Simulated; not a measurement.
Results of r²SCAN-D4 (PAW) for 2H MoSe₂.

Settings: plane-wave cutoff 500 eV, 12×12×4 k mesh (along the axes of the cell as run), gaussian smearing 0.02 eV, no spin polarisation, scalar-relativistic PAW data made under PBE.

Cell (relaxed at this level):

```
CELL_PARAMETERS angstrom
      1.65386    -2.86457     0.00000
      1.65386     2.86457     0.00000
      0.00000     0.00000    13.16642
ATOMIC_POSITIONS crystal
  Mo 0.33333 0.66667 0.25000
  Mo 0.66667 0.33333 0.75000
  Se 0.33333 0.66667 0.62428
  Se 0.66667 0.33333 0.12428
  Se 0.66667 0.33333 0.37572
  Se 0.33333 0.66667 0.87572
```

**Question.** Predict the band gap.

**Answer.** 
- band gap = 1.06 eV (on the SCF k mesh)

Measured, for comparison: band gap 1.09 eV (room temperature, not corrected to a static lattice, bulk 2H; as tabulated in Bastos et al. (2019), arXiv:1903.08112).

Spin–orbit coupling is not included.

Computed values are for the static lattice.

Cost on a shared machine: around 5 core-minutes (rough).
